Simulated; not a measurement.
System: rock-salt CaTe. Method: PBEsol (PAW).

Run with plane-wave cutoff 520 eV, 10×10×10 k mesh, Fermi–Dirac smearing 0.01 eV, scalar-relativistic PAW data made under PBE.

Energies at three volumes about the minimum:

```csv
V (Å³/atom),E − E_lowest (meV/atom)
30.518,1.64
31.141,0.00
31.763,1.52
```

Q: Fit a parabola by hand: where is the minimum, what lattice constant follows, and what is the bulk modulus?

A: Slopes: (0.00 − 1.64)/(31.141 − 30.518) = -2.632 and (1.52 − 0.00)/(31.763 − 31.141) = 2.444 meV/Å³. Curvature E″ = 2 × (2.444 − (-2.632))/(31.763 − 30.518) = 8.154 meV/Å⁶. From the middle of the first interval, the slope vanishes at V0 = 30.8295 − (-2.632)/8.154 = 31.152 Å³/atom. B = V0 E″ = 31.152 × 8.154 meV/Å³ × 0.1602 GPa per meV/Å³ = 40.7 GPa. With 8 atoms in the cube, a = (8 × 31.152)^(1/3) = 6.293 Å. The full Birch–Murnaghan fit to all volumes gives V0 = 31.142 Å³/atom and B0 = 40.6 GPa.

Measured, for comparison: bulk modulus 41.8 GPa (temperature not stated, no zero-point or thermal correction; as tabulated in Roshan et al. (2021), arXiv:2110.13857); lattice constant a 6.348 Å (room temperature, no zero-point or thermal correction; as tabulated in Lucero et al. (2012), arXiv:1111.4515). Computed (rounded) less measured: bulk modulus -3 %.
